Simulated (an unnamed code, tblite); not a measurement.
# How well does each level of theory give the band gap of wurtzite ZnS (high-temperature phase)?

Reference value: 3.91 eV (measured, temperature not stated, no zero-point or thermal correction; as tabulated in Aras and Kılıç (2014), arXiv:1312.4272).

What do GFN1-xTB, LDA, PBE, PBE-D3(BJ), PBE-D4, r²SCAN, B3LYP (VWN-RPA form), dielectric-dependent PBE hybrid, HSE06, PBE0, r²SCAN0, Hartree–Fock give, and how far is each from the reference?


```tsv
level (code)	value (eV)	cell (Å³/atom)	difference (eV)
GFN1-xTB (tblite)	0.00	22.48	-3.91
LDA (unnamed code)	1.96 (direct)	19.60	-1.95
PBE (unnamed code)	2.22 (direct)	19.60	-1.69
PBE-D3(BJ), 4H polytype (unnamed code)	2.21	19.42	-1.70
PBE-D4, 4H polytype (unnamed code)	2.21	19.45	-1.70
r²SCAN (unnamed code)	2.78 (direct)	19.60	-1.13
B3LYP (VWN-RPA form) (unnamed code)	3.71 (direct)	19.60	-0.20
dielectric-dependent PBE hybrid (unnamed code)	3.49 (direct)	19.60	-0.42
HSE06 (unnamed code)	3.45 (direct)	19.60	-0.46
PBE0 (unnamed code)	4.11 (direct)	19.60	+0.20
r²SCAN0 (unnamed code)	4.46 (direct)	19.60	+0.55
Hartree–Fock (unnamed code)	10.34 (direct)	19.60	+6.43
```

Leaving aside GFN1-xTB (doubt noted below): Once the reference is moved by up to 0.27 eV (a margin picked here for doubts on the reference and the settings, and for temperature and zero-point motion) and values within 0.03 eV count as equal, the nearest can be B3LYP (VWN-RPA form) (-0.20 eV) or PBE0 (+0.20 eV). Of all the levels in the table, Hartree–Fock (+6.43 eV) misses by most.

Density-functional gaps are differences of (generalised) Kohn–Sham levels of a static lattice; semilocal ones lie below quasiparticle gaps as a rule. Measured gaps hold zero-point and thermal shifts unless a correction is named. A gap of zero means that the bands touch or overlap; how far they overlap is not shown.  The dielectric-dependent PBE hybrid took an exact-exchange fraction of 0.171 (1/ε∞ as computed). PBE-D3(BJ), PBE-D4, B3LYP (VWN-RPA form), dielectric-dependent PBE hybrid, HSE06, PBE0, r²SCAN0, Hartree–Fock: the gap is read on the k mesh of the run alone and can be too large. GFN1-xTB: the method was fitted mainly to molecules. Values are at the measured cell; GFN1-xTB at the level's own relaxed cell; PBE-D3(BJ) at the level's own equilibrium cell; PBE-D4 at the level's own relaxed cell. The PBE-D3(BJ) and PBE-D4 runs took the 4H polytype of ZnS (eight atoms per cell), whose layers are stacked otherwise than in wurtzite (2H), so their differences from the reference also hold the change of polytype. Cutoffs and k meshes differ between the levels. The unnamed code's density-functional and Hartree–Fock values are scalar-relativistic unless marked +SOC, with PAW data made under PBE.

Differences are worked out from the printed values.

The unnamed code is a quantum-chemistry and plane-wave program.
